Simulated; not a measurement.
AlRu (CsCl type, space group No. 221), LDA (plane waves, PAW), all energies at zero smearing, with the estimated change up to a 700 eV cutoff added, with one set of potentials and settings (totals compare only within such a set). Cell of 2 atoms (1 Al, 1 Ru): -6272.498 eV.

```
element                reference phase  E (eV/atom)
-------  -----------------------------  -----------
Al          Fm-3m, 1 atoms in the cell    -512.8748
Ru       P6_3/mmc, 2 atoms in the cell   -5758.3313
```

Formation energy per atom, worked out: (-6272.498 − 1×(-512.8748) − 1×(-5758.3313))/2 = -0.646 eV/atom (-62 kJ per mol of atoms), at 0 K, without zero-point energy or fitted corrections.

Measured, for comparison: ΔH_f (eV/atom) -0.64 [room temperature; 298 K; as given in Amanda Wang, Ryan Kingsbury, Matthew McDermott et al., Scientific Reports (2021), doi:10.1038/s41598-021-94550-5] against -0.65. The calculation is for a static lattice.

Space group Pm-3m (CsCl type). The cell was relaxed with LDA under the symmetry of its start. No spin polarisation was allowed. The references are the lowest solids computed at this level, not always the standard phases.

Potentials: the earlier of the program's two PAW sets. The files were generated under PBE; for other functionals the program regenerates the frozen cores, and for LDA and PBEsol the local potential too.
